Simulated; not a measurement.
## Chalcopyrite ZnGeP2: properties by level of theory

Reference values: lattice constant a 5.463 Å (measured, temperature not stated, no zero-point or thermal correction; as tabulated in Rashkeev et al. (1999), arXiv:cond-mat/9809378); lattice parameter c 10.74 Å (measured, temperature not stated, no zero-point or thermal correction; as tabulated in Rashkeev et al. (1999), arXiv:cond-mat/9809378); band gap 2.05 eV (measured, temperature not stated, no zero-point or thermal correction, pseudodirect, our sources range from 1.80 to 2.20; as tabulated in Rashkeev et al. (1999), arXiv:cond-mat/9809378).

```json
[
 {"level (code)": "revPBE", "lattice constant a (Å)": "5.539", "lattice parameter c (Å)": "10.911", "cohesive energy (eV/atom)": "2.86", "band gap (eV)": "1.12"},
 {"level (code)": "PBE-D4", "lattice constant a (Å)": "5.433", "lattice parameter c (Å)": "10.715", "cohesive energy (eV/atom)": "3.52", "band gap (eV)": "1.18"},
 {"level (code)": "PBEsol-D3(BJ)", "lattice constant a (Å)": "5.374", "lattice parameter c (Å)": "10.611", "cohesive energy (eV/atom)": "3.89", "band gap (eV)": "1.03"},
 {"level (code)": "HSE06", "lattice constant a (Å)": null, "lattice parameter c (Å)": null, "cohesive energy (eV/atom)": "3.18", "band gap (eV)": "1.85"}
]
```

Differences from the reference values (errors of the level alone only where the reference is corrected to a static lattice):

```csv
level,lattice constant a (%),lattice parameter c (%)
revPBE,+1.39,+1.59
PBE-D4,-0.55,-0.23
PBEsol-D3(BJ),-1.63,-1.20
```

Nearest: lattice constant a, not ranked (reference at room or unstated temperature); lattice parameter c, not ranked (reference at room or unstated temperature).

Computed values are for a static lattice. Levels without +SOC have no spin–orbit coupling; where heavier elements are present it shifts gaps, mostly down, and can invert bands.  Values are at the level's own equilibrium cell; HSE06 at the measured cell (atoms relaxed with PBEsol). Cutoffs and k meshes differ between the levels. The program's density-functional and Hartree–Fock values are scalar-relativistic unless marked +SOC, with PAW data made under PBE.

The program's density-functional and Hartree–Fock values are scalar-relativistic unless marked +SOC, with PAW data made under PBE.

Differences are worked out from the printed values.

Free atoms are spin-polarised, in the lowest state found; at levels without +SOC their spin–orbit coupling is left out.

The program is an electronic-structure code.
